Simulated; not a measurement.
Results of PBEsol (plane waves, PAW) for chalcopyrite AgGaS2.

Settings: plane-wave cutoff 520 eV, 8×8×8 k mesh, Fermi–Dirac smearing 0.01 eV, no spin polarisation, scalar-relativistic PAW data made under PBE.

Shape and atoms are relaxed at each volume.

The direct gap at Γ against volume; x = 100 ln(V/20.956 Å³). One gap is withheld.

```csv
V (Å³/atom),x,gap (eV)
20.118,-4.08,?
20.537,-2.02,0.994
20.956,0.00,0.929
21.375,1.98,0.867
21.794,3.92,0.809
```

**Question.** Fit a straight line to the rows shown, give the volume deformation potential and predict the withheld gap.

**Answer.** Means of the 4 rows: x̄ = 0.970, ȳ = 0.8998 eV. Σ(x − x̄)(y − ȳ) = -0.6110 and Σ(x − x̄)² = 19.604, so the slope is -0.0312 eV per unit of x, and dE_g/d ln V = -3.1 eV. At x = -4.08: 0.8998 + (-0.0312) × (-4.08 − (0.970)) = 1.057 eV. The run gives 1.064 eV, 0.007 eV above the line, as the curve bends the same way over all rows.

Measured, for comparison: band gap 2.73 eV (temperature not stated, not corrected to a static lattice, direct or pseudo-direct at Γ; as tabulated in Ghosh et al. (2024), arXiv:2401.16805).

Spin–orbit coupling is not included.

Note: the bulk modulus comes from volumes at which shape and atoms were relaxed.

The program is a first-principles code.
